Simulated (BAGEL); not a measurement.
# HF/def2-SVP (density fitting with cc-pvqz-jkfit) run of CCl4 (SMILES ClC(Cl)(Cl)Cl)

What is the energy change on altering one bond length of CCl4 at HF/def2-SVP (density fitting with cc-pvqz-jkfit)? 

The results are computed with BAGEL 1.2.2.

6 further runs of the same task are left out: 5 that didn't finish, 1 set aside as unsound or not needed.

**What is known from experiment.**

Q: Where does the vapour absorb in the ultraviolet?

A: Synchrotron photoabsorption at room temperature, with a resolution of a few meV, finds a weak lowest band at 6.156 eV, which the source links to Jahn–Teller distortion of the first excited state [1]. Stronger maxima follow at 7.06 and 8.93 eV, both assigned to valence transitions, although the second may also contain a 4s Rydberg contribution [1]. Earlier absorption spectra quoted there place the 7.06 eV maximum about 0.02 eV lower or higher [1]. The bands at 9.343 and 9.652 eV are of mixed valence and Rydberg character, the latter being the strongest, and a Rydberg band lies at 10.26 eV [1].

Q: What do the core-level spectra show?

A: Soft X-ray absorption of the gas gives chlorine L₃ peaks at 200.35 eV (2p₃/₂ → 7a₁*), 203.15 eV (2p₃/₂ → 8t₂*) and 203.98 eV (Rydberg), and a carbon K-edge peak at 290.91 eV (1s → 8t₂*) [3]. These are fitted components, assigned with the help of earlier literature [3]. The L₂ partners lie 1.6 eV higher [3], so a calculation without spin–orbit coupling should fall roughly 0.5 eV above the L₃ positions.

Q: What are the vibrational frequencies and the rotational constant?

A: Values quoted from earlier experiments are 218.0 cm⁻¹ for the e bend (ν₂), 309.7 cm⁻¹ for the t₂ bend (ν₄), 456.6 cm⁻¹ for the symmetric stretch (ν₁) and 790.6 cm⁻¹ for the asymmetric stretch (ν₃) [3]. Anharmonicity lowers such fundamentals below the harmonic frequencies, but ν₃ is also pushed upwards by Fermi resonance with ν₁ + ν₄, so it is a poor test of a harmonic calculation. The rotational constant, also quoted, is 0.057 cm⁻¹ [3].

Q: What is known of ionisation and positron binding?

A: The second ionisation energy, for removal of a 7t₂ electron, is 12.27 eV; this is an adiabatic value quoted from earlier photoelectron data [1]. Resonant annihilation in the gas gives a positron binding energy of 55 ± 10 meV, the wide error bar reflecting additional uncertainties in the measurement [2].

Sources

[1] "Symmetry Breaking in the Lowest-Lying Excited-State of CCl4: Valence Shell Spectroscopy in the 5.0–10.8 eV Photon Energy Range" (2024, doi:10.3390/molecules29235619)
[2] "Effect of chlorination on positron binding to hydrocarbons: experiment and theory" (2021, arXiv:2104.05338)
[3] "Measurement of Coherent Vibrational Dynamics with X-ray Transient Absorption Spectroscopy Simultaneously at the Carbon K- and Chlorine L$_{2,3}$- Edges" (2024, arXiv:2405.05437)

The runs below aren't set against these values.

## 1. The molecule

The species is CCl4 (5 atoms), meant as a singlet with charge 0. SMILES: `ClC(Cl)(Cl)Cl`. The shape is that of a PBE0-D4/def2-TZVP optimisation.

Bond lengths: Cl1–C2 1.763 Å, C2–Cl3 1.763 Å, C2–Cl4 1.763 Å, C2–Cl5 1.763 Å. Angles: Cl1–C2–Cl3 109.5°, Cl1–C2–Cl4 109.5°, Cl1–C2–Cl5 109.5°, Cl3–C2–Cl4 109.5°, Cl3–C2–Cl5 109.5°, Cl4–C2–Cl5 109.5°.

## 2. The energy at HF/def2-SVP (density fitting with cc-pvqz-jkfit)

calc.json

```json
{ "bagel" : [

{
  "title" : "molecule",
  "basis" : "svp",
  "df_basis" : "cc-pvqz-jkfit",
  "angstrom" : true,
  "geometry" : [
    { "atom" : "Cl", "xyz" : [      -0.668000,       0.146960,       1.624600 ] },
    { "atom" : "C", "xyz" : [      -0.000030,       0.000120,      -0.000100 ] },
    { "atom" : "Cl", "xyz" : [       1.442040,      -1.012680,       0.047270 ] },
    { "atom" : "Cl", "xyz" : [      -1.198720,      -0.733970,      -1.063930 ] },
    { "atom" : "Cl", "xyz" : [       0.424690,       1.599560,      -0.607850 ] }
  ]
},

{ "title" : "hf" },

{ "title" : "print", "file" : "orbitals.molden", "orbitals" : true }

]}
```

Command:

```bash
$ BAGEL_NUM_THREADS=1 BAGEL calc.json > calc.out
```

The program printed:

```text
* using 1 threads per process

  ===============================================================
  ===============================================================

  *** Geometry ***

  { "atom" : "Cl", "xyz" : [     -1.262337,      0.277714,      3.070049 ] },
  { "atom" : "C", "xyz" : [     -0.000057,      0.000227,     -0.000189 ] },
  { "atom" : "Cl", "xyz" : [      2.725061,     -1.913688,      0.089327 ] },
  { "atom" : "Cl", "xyz" : [     -2.265253,     -1.387002,     -2.010536 ] },
  { "atom" : "Cl", "xyz" : [      0.802548,      3.022730,     -1.148670 ] },

  Number of auxiliary basis functions:      698

  Since a DF basis is specified, we compute 2- and 3-index integrals:
    o Being stored without compression. Storage requirement is 0.041 GB

  Number of basis functions:       86
  Number of electrons      :       74

    * METHOD: MOLECULE                             0.32

  *** RHF ***

  === Nuclear Repulsion ===
   441.2275597820

      * DIIS with orbital gradients will be used.

  === RHF iteration (svp) ===
      0      -1875.06942495          0.01417035           0.15
      1      -1875.11453700          0.01230502           0.14
      2      -1875.19814151          0.00119726           0.13
      3      -1875.20008506          0.00016553           0.13
      4      -1875.20014549          0.00004735           0.14
      5      -1875.20014988          0.00001072           0.14
      6      -1875.20015000          0.00000147           0.13
      7      -1875.20015000          0.00000027           0.13
      8      -1875.20015000          0.00000003           0.13
      9      -1875.20015000          0.00000001           0.13
    * SCF iteration converged.

    * Permanent dipole moment:
           (    0.000102,    -0.000079,     0.000080) a.u.

    * METHOD: HF                                   1.57

    * METHOD: PRINT                                0.01

  ===============================================================
```

Run time: 2.1 s. Hardware: 1 thread of Intel Xeon 6975P-C (Granite Rapids), shared host; peak memory 0.18 GiB.

## 3. The distorted shape at the same level

job.json

```json
{ "bagel" : [

{
  "title" : "molecule",
  "basis" : "svp",
  "df_basis" : "cc-pvqz-jkfit",
  "angstrom" : true,
  "geometry" : [
    { "atom" : "Cl", "xyz" : [      -1.001996,       0.220382,       2.436977 ] },
    { "atom" : "C", "xyz" : [      -0.000030,       0.000120,      -0.000100 ] },
    { "atom" : "Cl", "xyz" : [       1.442040,      -1.012680,       0.047270 ] },
    { "atom" : "Cl", "xyz" : [      -1.198720,      -0.733970,      -1.063930 ] },
    { "atom" : "Cl", "xyz" : [       0.424690,       1.599560,      -0.607850 ] }
  ]
},

{
  "title" : "hf"
},

{
  "title" : "print",
  "file" : "orbitals.molden",
  "orbitals" : true
}

]}
```

Command:

```bash
$ BAGEL_NUM_THREADS=1 BAGEL job.json > job.out
```

The program printed:

```text
* using 1 threads per process

  ===============================================================
  ===============================================================

  *** Geometry ***

  { "atom" : "Cl", "xyz" : [     -1.893498,      0.416462,      4.605219 ] },
  { "atom" : "C", "xyz" : [     -0.000057,      0.000227,     -0.000189 ] },
  { "atom" : "Cl", "xyz" : [      2.725061,     -1.913688,      0.089327 ] },
  { "atom" : "Cl", "xyz" : [     -2.265253,     -1.387002,     -2.010536 ] },
  { "atom" : "Cl", "xyz" : [      0.802548,      3.022730,     -1.148670 ] },

  Number of auxiliary basis functions:      698

  Since a DF basis is specified, we compute 2- and 3-index integrals:
    o Being stored without compression. Storage requirement is 0.041 GB

  Number of basis functions:       86
  Number of electrons      :       74

    * METHOD: MOLECULE                             0.32

  *** RHF ***

  === Nuclear Repulsion ===
   397.8876156955

      * DIIS with orbital gradients will be used.

  === RHF iteration (svp) ===
      0      -1874.88457447          0.01567346           0.14
      1      -1874.85524123          0.01913296           0.13
      2      -1875.09494510          0.00132055           0.13
      3      -1875.09821305          0.00036855           0.13
      4      -1875.09853763          0.00009700           0.13
      5      -1875.09855824          0.00003388           0.13
      6      -1875.09856075          0.00000932           0.13
      7      -1875.09856092          0.00000214           0.14
      8      -1875.09856093          0.00000070           0.13
      9      -1875.09856093          0.00000019           0.13
     10      -1875.09856093          0.00000007           0.13
     11      -1875.09856093          0.00000004           0.13
     12      -1875.09856093          0.00000001           0.13
     13      -1875.09856093          0.00000000           0.13
    * SCF iteration converged.

    * Permanent dipole moment:
           (   -0.549886,     0.120976,     1.337670) a.u.

    * METHOD: HF                                   2.03

    * METHOD: PRINT                                0.01

  ===============================================================
```

Run time: 2.5 s. Hardware: 1 thread of Intel Xeon 6975P-C (Granite Rapids), shared host; peak memory 0.18 GiB.

## 4. What came out

At HF/def2-SVP (density fitting with cc-pvqz-jkfit):

| quantity | value |
| --- | --- |
| first shape: total energy | -1875.20015 Eh |
| first shape: dipole moment | 0.00 D |
| first shape: HOMO energy | -12.45 eV |
| first shape: LUMO energy | 3.79 eV |
| first shape: HOMO–LUMO gap | 16.23 eV |
| distorted shape: total energy | -1875.09856 Eh |
| distorted shape: dipole moment | 3.69 D |
| distorted shape: HOMO energy | -10.84 eV |
| distorted shape: LUMO energy | -1.55 eV |
| distorted shape: HOMO–LUMO gap | 9.29 eV |
| energy change with the Cl1–C2 bond stretched from 1.763 to 2.644 Å | 2.764 eV |

**Reading.** One bond (distorted shape) is far stretched, which a spin-restricted single reference describes badly; a broken-symmetry solution may lie lower. With the Cl1–C2 bond stretched from 1.763 to 2.644 Å the energy rises by 2.76 eV (267 kJ/mol). The first shape isn't relaxed at this level, so the change isn't measured from a minimum. A restricted reference can't describe the breaking bond well at this length.
